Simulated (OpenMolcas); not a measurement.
# HBS (hydrogen boron sulfide): OLYP/ANO-R2 (DKH3)

What is the vertical ionisation energy of HBS (hydrogen boron sulfide) at OLYP/ANO-R2 (DKH3)? 

The calculation is run with OpenMolcas 26.06.

**The experiment to reproduce.**

From NIST CCCBDB, for the gas: dipole moment 1.3 D.

The results are compared with them further down.

## 1. The system as given

HBS has 3 atoms, charge 0, and is taken as a singlet. SMILES: `B=S`. Geometry: relaxed at PBE0-D4/def2-TZVP.

Bond lengths: B1–S2 1.598 Å, B1–H3 1.175 Å. Angles: S2–B1–H3 180.0°.

## 2. Energy and gradient at OLYP/ANO-R2 (DKH3)

mol.xyz reads:

```xyz
3

B     -0.038660    -0.014560     0.134750
S      0.399170     0.147640    -1.393290
H     -0.360510    -0.133080     1.258530
```

job.inp reads:

```
&GATEWAY
Coord = mol.xyz
Basis = ANO-R2
Group = NoSym
&SEWARD
Relativistic = R03O02
Expert
&SCF
KSDFT = OLYP
PrOrbitals = 1 1
&ALASKA
```

Launch:

```
$ export MOLCAS_MEM=1860
$ pymolcas job.inp > job.log
```

The log of the run:

```text
--- Start Module: gateway ---

                                              &GATEWAY

                       available to each process: 1.9 GB of memory, 1 thread

++    Symmetry information:
      ---------------------

                    Character Table for C1

                             E
                    a        1  x, y, xy, Rz, z, xz, Ry, yz, Rx, I
--

++    Basis set information:
      ----------------------

      Basis set label: B.ANO-R...4S4P2D1F.

      Electronic valence basis set:
      ------------------
      Associated Effective Charge   5.000000 au
      Associated Actual Charge      5.000000 au
      Nuclear Model: Finite nucleus - Gaussian distribution
        Gaussian exponent, Xi/bohr**(-2):  7.11787E+08

      Shell  nPrim  nBasis  Cartesian Spherical Contaminant
         s      12       4        X
         p       7       4        X
         d       3       2                 X
         f       2       1                 X

      Basis set label: S.ANO-R...5S4P3D1F.

      Electronic valence basis set:
      ------------------
      Associated Effective Charge  16.000000 au
      Associated Actual Charge     16.000000 au
      Nuclear Model: Finite nucleus - Gaussian distribution
        Gaussian exponent, Xi/bohr**(-2):  4.04080E+08

      Shell  nPrim  nBasis  Cartesian Spherical Contaminant
         s      17       5        X
         p      11       4        X
         d       7       3                 X
         f       5       1                 X

      Basis set label: H.ANO-R...3S2P1D.

      Electronic valence basis set:
      ------------------
      Associated Effective Charge   1.000000 au
      Associated Actual Charge      1.000000 au
      Nuclear Model: Finite nucleus - Gaussian distribution
        Gaussian exponent, Xi/bohr**(-2):  2.12482E+09

      Shell  nPrim  nBasis  Cartesian Spherical Contaminant
         s       7       3        X
         p       4       2        X
         d       2       1                 X
--

++    Molecular structure info:
      -------------------------

                    ************************************************
                    **** Cartesian Coordinates / bohr, angstrom ****
                    ************************************************

     Center  Label                x              y              z                     x              y              z
        1      B1              -0.073057      -0.027514       0.254641             -0.038660      -0.014560       0.134750
        2      S2               0.754322       0.278999      -2.632937              0.399170       0.147640      -1.393290
        3      H3              -0.681265      -0.251485       2.378277             -0.360510      -0.133080       1.258530

                    ***************************************
                    *    InterNuclear Distances / bohr    *
                    ***************************************

               1 B1            2 S2            3 H3
    1 B1       0.000000
    2 S2       3.019372        0.000000
    3 H3       2.220340        5.239712        0.000000

                    *******************************************
                    *    InterNuclear Distances / angstrom    *
                    *******************************************

               1 B1            2 S2            3 H3
    1 B1       0.000000
    2 S2       1.597783        0.000000
    3 H3       1.174954        2.772736        0.000000
--

            Nuclear Potential Energy             31.80108482 au

--- Stop Module: gateway /rc=_RC_ALL_IS_WELL_ ---

--- Start Module: seward ---

                                              &SEWARD

                       available to each process: 1.9 GB of memory, 1 thread

 ###############################################################################
 ###    WARNING:  EXPERT option is ON!                                       ###
 ###############################################################################
               SEWARD will generate:
                  Multipole Moment integrals up to order  2
                  Kinetic Energy integrals
                  Nuclear Attraction integrals (finite nuclei - Gaussian type)
                  One-Electron Hamiltonian integrals
                  Velocity integrals
                  Relativistic Douglas-Kroll-Hess integrals:
                    - Parametrization         : OPT
                    - DKH order of Hamiltonian: 3
                    - DKH order of Properties : 2
                         - multipole moment operators
                         - electric potential operators
                         - contact operators
                  Orbital angular momentum around (  0.5144   0.1901  -1.7954 )
                  Velocity quadrupole around (  0.5144   0.1901  -1.7954 )
                  Atomic mean-field integrals
                  Two-Electron Repulsion integrals

                   Integrals are discarded if absolute value <: 1.00E-14
                   Integral cutoff threshold is set to       <: 1.00E-16

            Nuclear Potential Energy             31.80108482 au

      Basis set specifications :
      Symmetry species         a
      Basis functions           86

--- Stop Module: seward /rc=_RC_ALL_IS_WELL_ ---
--- Module seward spent 4 seconds ---

--- Start Module: scf ---

                                                &SCF

                       available to each process: 1.9 GB of memory, 1 thread

 ###############################################################################
 ###     Minimized-density-differences option turned off!                    ###
 ###############################################################################
++    Input section:
      --------------

      Header of the integral files:

      Cartesian coordinates in angstrom:
      -----------------------------------------------------
      No.  Label        X            Y            Z
      -----------------------------------------------------
       1   B1        -0.03866000  -0.01456000   0.13475000
       2   S2         0.39917000   0.14764000  -1.39329000
       3   H3        -0.36051000  -0.13308000   1.25853000
      -----------------------------------------------------
      Nuclear repulsion energy =   31.80108482
--

++    Orbital specifications:
      -----------------------

      Symmetry species               1
                                     a
      Frozen orbitals                0
      Occupied orbitals             11
      Secondary orbitals            75
      Deleted orbitals               0
      Total number of orbitals      86
      Number of basis functions     86
--

      Molecular charge                           0.000

      Numerical integration parameters
      --------------------------------
      Radial quadrature type:                         MHL
      Size of radial grid:                            75
      Lebedev angular grid:                           29
      Angular grid pruned with the crowding factor:  3.00E+00
                                 and fading factor:  6.00E+00
      Screening threshold for integral computation:   1.00E-11
      Radial quadrature accuracy:                     1.00E-25
      Maximum batch size:                             128
      AO values are stored on disk
      The same grid will be used for all iterations.

      DFT functional specifications
      -----------------------------
      Using Libxc version: 6.2.2
      Please cite the following reference:
      S. Lehtola, C. Steigemann, M. J.T. Oliveira, and M. A.L. Marques.,  SoftwareX 7, 1–5 (2018) doi:10.1016/j.softx.2017.11.002

      * Handy & Cohen OPTX 01
        - N. C. Handy and A. J. Cohen.,  Mol. Phys. 99, 403 (2001) doi:10.1080/00268970010018431
      * Lee, Yang & Parr
        - C. Lee, W. Yang, and R. G. Parr.,  Phys. Rev. B 37, 785 (1988) doi:10.1103/PhysRevB.37.785
        - B. Miehlich, A. Savin, H. Stoll, and H. Preuss.,  Chem. Phys. Lett. 157, 200 (1989) doi:10.1016/0009-2614(89)87234-3

++    Optimization specifications:
      ----------------------------

      SCF Algorithm: Conventional
      D(i)-D(i-1) density differences are used
      Number of density matrices in core                 5
      Maximum number of NDDO SCF iterations            400
      Maximum number of HF SCF iterations              400
      Threshold for SCF energy change             1.00E-09
      Threshold for density matrix                1.00E-04
      Threshold for Fock matrix                   1.50E-04
      Threshold for linear dependence             1.00E-09
      Threshold at which DIIS is turned on        1.50E-01
      Maximum depth in the DIIS procedure                5
      Maximum depth in the BFGS Hessian update          30
      Threshold at which QNR/C2DIIS is turned on  7.50E-02
      Threshold for Norm(delta) (QNR/C2DIIS)      1.00E-03
      All orbitals punched on: SCFORB
--

      Input vectors read from INPORB
      Orbital file label: *Guess orbitals

++ Convergence information
                                   OLYP       iterations: Energy and convergence statistics

Iter     Tot. OLYP       One-elec.       Two-elec.     Energy      Max Dij or  Max Fij      DNorm      TNorm      AccCon     Time
         Energy          Energy          Energy        Change      Delta Norm                                                in Sec.
   1  -424.624634612  -675.188938330   218.763218898   0.00E+00    3.93E-01*   9.74E-02*    6.35E+00   1.28E+02   None         0.
   2  -424.581323612  -680.730643625   224.348235194   4.33E-02*   3.20E-01*   5.83E-02*    1.91E+00   1.30E+02   EDIIS        0.
   3  -424.728931652  -680.541857495   224.011841023  -1.48E-01*   4.80E-01*   5.02E-02*    1.10E+00   1.29E+02   EDIIS        0.
   4  -424.616196507  -674.639507657   218.222226331   1.13E-01*   1.15E-01*   2.88E-02*    1.28E+00   1.28E+02   EDIIS        0.
   5  -424.770952071  -678.169942165   221.597905274  -1.55E-01*   8.12E-02*   1.55E-02*    3.61E-01   1.29E+02   c2DIIS       0.
   6  -424.773968275  -678.164920009   221.589866914  -3.02E-03*   6.97E-03*   1.08E-02*    3.04E-01   1.29E+02   c2DIIS       0.
   7  -424.780612405  -678.616852648   222.035155423  -6.64E-03*   1.58E-02*   2.05E-03*    3.08E-02   1.29E+02   QNRc2DIIS    0.
   8  -424.780386571  -678.696138661   222.114667270   2.26E-04*   1.15E-02*   6.16E-03*    5.34E-02   1.29E+02   QNRc2DIIS    0.
   9  -424.780644116  -678.602262392   222.020533456  -2.58E-04*   6.94E-04    3.96E-04*    3.82E-02   1.29E+02   QNRc2DIIS    0.
  10  -424.780645062  -678.619066233   222.037336352  -9.45E-07*   1.13E-04    4.16E-05     2.87E-03   1.29E+02   QNRc2DIIS    0.
  11  -424.780645084  -678.617152833   222.035422930  -2.16E-08*   1.74E-05    1.11E-05     3.97E-04   1.29E+02   QNRc2DIIS    0.
  12  -424.780645084  -678.617265455   222.035535551  -6.65E-10    2.54E-06    6.57E-07     7.91E-05   1.29E+02   QNRc2DIIS    0.

       Convergence after  12 Iterations
--

 *****************************************************************************************************************************
 *                                             SCF/KS-DFT Program, Final results                                             *
 *                                                       Final Results                                                       *
 *****************************************************************************************************************************

::    Total KS-DFT energy                            -424.7806450842
      One-electron energy                            -678.6172654548
      Two-electron energy                             222.0355355512
      Nuclear repulsion energy                         31.8010848194
      Kinetic energy (interpolated)                   430.6217672904
      Virial theorem                                    0.9864356086
      Total spin, S(S+1)                                0.0000000000
      Total spin, S                                     0.0000000000
      Max non-diagonal density matrix element           0.0000020859
      Max non-diagonal Fock matrix element              0.0000002930

      All orbitals with orbital energies smaller than  E(LUMO)+0.5 are printed

++    Molecular orbitals:
      -------------------

      Title: RKS-DFT orbitals

      Molecular orbitals for symmetry species 1: a

          Orbital            1         2         3         4         5         6         7         8         9        10
          Energy          -88.3001   -7.7467   -6.5813   -5.7116   -5.7116   -5.7114   -0.6653   -0.4315   -0.3387   -0.2656
          Occ. No.          2.0000    2.0000    2.0000    2.0000    2.0000    2.0000    2.0000    2.0000    2.0000    2.0000

          Orbital           11        12        13        14        15        16        17        18        19        20
          Energy           -0.2656   -0.0694   -0.0694    0.0085    0.0147    0.0747    0.0747    0.1121    0.1337    0.2304
          Occ. No.          2.0000    0.0000    0.0000    0.0000    0.0000    0.0000    0.0000    0.0000    0.0000    0.0000

          Orbital           21        22        23        24        25        26        27
          Energy            0.2304    0.2830    0.2830    0.3106    0.3833    0.3833    0.4059
          Occ. No.          0.0000    0.0000    0.0000    0.0000    0.0000    0.0000    0.0000

--

++    Molecular charges:
      ------------------

      Mulliken charges per centre and basis function type
      ---------------------------------------------------

                B1      S2      H3
      1s       2.0240  2.0011  0.7415
      2s       1.1889  1.9774  0.1310
      2px      0.5211  2.0010  0.0026
      2pz      0.6146  2.0034 -0.0058
      2py      0.5139  2.0008  0.0033
      3s       0.0232  1.7945 -0.0026
      3px      0.0010  1.4268 -0.0012
      3pz      0.0909  1.3611 -0.0164
      3py     -0.0060  1.4319 -0.0000
      4s       0.0025 -0.0020  0.0000
      3d2+     0.0026  0.0013  0.0000
      3d1+     0.0298  0.0167 -0.0002
      3d0      0.0379  0.0245 -0.0024
      3d1-     0.0277  0.0145  0.0005
      3d2-     0.0026  0.0013  0.0000
      4px     -0.0016  0.0048  0.0000
      4pz     -0.0107 -0.0035  0.0000
      4py     -0.0009  0.0055  0.0000
      5s       0.0000 -0.0006  0.0000
      4d2+     0.0000 -0.0000  0.0000
      4d1+     0.0027 -0.0004  0.0000
      4d0      0.0104 -0.0005  0.0000
      4d1-     0.0002 -0.0003  0.0000
      4d2-     0.0000 -0.0000  0.0000
      5px     -0.0001  0.0004  0.0000
      5pz     -0.0007 -0.0006  0.0000
      5py     -0.0000  0.0005  0.0000
      4f3+     0.0000  0.0000  0.0000
      4f2+     0.0011  0.0003  0.0000
      4f1+     0.0037  0.0013  0.0000
      4f0      0.0040  0.0015  0.0000
      4f1-     0.0045  0.0014  0.0000
      4f2-     0.0011  0.0003  0.0000
      4f3-     0.0000  0.0000  0.0000
      5d2+     0.0000 -0.0001  0.0000
      5d1+     0.0000 -0.0011  0.0000
      5d0      0.0000 -0.0014  0.0000
      5d1-     0.0000 -0.0010  0.0000
      5d2-     0.0000 -0.0001  0.0000
      Total    5.0887 16.0609  0.8504

      N-E     -0.0887 -0.0609  0.1496

      Total electronic charge=   22.000000

      Total            charge=   -0.000000
--

++    Static properties:
      ------------------

      LoProp Charges per center

                   B1       S2       H3
      Nuclear      5.0000  16.0000   1.0000
      Electronic  -5.2780 -15.9039  -0.8181

      Total       -0.2780   0.0961   0.1819
--

++    Natural Bond Order analysis
      ---------------------------
      Based on LoProp computed density
      -------------------------------------------------------------------------------------
      Atom A       Atom B       Bond Order
      -------------------------------------------------------------------------------------
      NBO located      0.918 non-bonded electrons on atom B1
      NBO located      0.918 non-bonded electrons on atom B1
      NBO located      1.007 non-bonded electrons on atom S2
      NBO located      0.995 non-bonded electrons on atom S2
      NBO located      1.000 non-bonded electrons on atom S2
      NBO located      0.999 non-bonded electrons on atom S2
      NBO located      0.999 non-bonded electrons on atom S2
      The remaining    5.272 electrons are to be considered as diffuse
--

++    Molecular properties:
      ---------------------

      Charge (e):
                      =   -0.0000
      Dipole Moment (debye):
      Origin of the operator (angstrom)=    0.2722    0.1006   -0.9501
                   X= -3.3262E-01               Y= -1.2314E-01               Z=  1.1609E+00           Total=  1.2139E+00
      Quadrupole Moment (debye*angstrom):
      Origin of the operator (angstrom)=    0.2722    0.1006   -0.9501
                  XX= -1.9312E+01              XY=  8.9730E-02              XZ= -8.4498E-01              YY= -1.9521E+01
                  YZ= -3.1315E-01              ZZ= -1.6605E+01
      In traceless form (debye*angstrom)
                  XX= -1.2490E+00              XY=  1.3460E-01              XZ= -1.2675E+00              YY= -1.5623E+00
                  YZ= -4.6973E-01              ZZ=  2.8112E+00
--

--- Stop Module: scf /rc=_RC_ALL_IS_WELL_ ---
--- Module scf spent 5 seconds ---

--- Start Module: alaska ---

                                              &ALASKA

                       available to each process: 1.9 GB of memory, 1 thread

                     Threshold for contributions to the gradient: 1.000E-07

                    ********************************************
                    * Symmetry Adapted Cartesian Displacements *
                    ********************************************

           Irreducible representation : a
           Basis function(s) of irrep: x, y, xy, Rz, z, xz, Ry, yz, Rx, I

 Basis Label        Type   Center Phase
   1   B1           x         1     1
   2   B1           y         1     1
   3   B1           z         1     1
   4   S2           x         2     1
   5   S2           y         2     1
   6   S2           z         2     1
   7   H3           x         3     1
   8   H3           y         3     1
   9   H3           z         3     1

                     No automatic utilization of translational and rotational invariance of the energy is employed.

 Rotational correction to the DFT gradient is turned off due to close-to-degeneracy problems!

 DFT contribution computed for a moving grid.

 Conventional ERI gradients!

 **************************************************
 *              Molecular gradients               *
 **************************************************

  Irreducible representation: a
 ------------------------------------------------------------------------------------------
                              X                       Y                       Z
 ------------------------------------------------------------------------------------------
  B1                2.08646446918914E-03    7.39440800859192E-04   -7.30595230664477E-03
  S2               -2.74401689085213E-03   -1.00179657838217E-03    9.58732823779052E-03
  H3                6.57552421667318E-04    2.62355777521595E-04   -2.28137593115796E-03
 ------------------------------------------------------------------------------------------

--- Stop Module: alaska /rc=_RC_ALL_IS_WELL_ ---
--- Module alaska spent 10 seconds ---

.##################.
.# Happy landing! #.
.##################.

    Timing: Wall=20.56 User=19.02 System=1.52
```

It took 21 s on 1 thread of Arm Neoverse V1, shared host; peak memory 0.5 GiB.

(Part 1 of 2 ends here.)
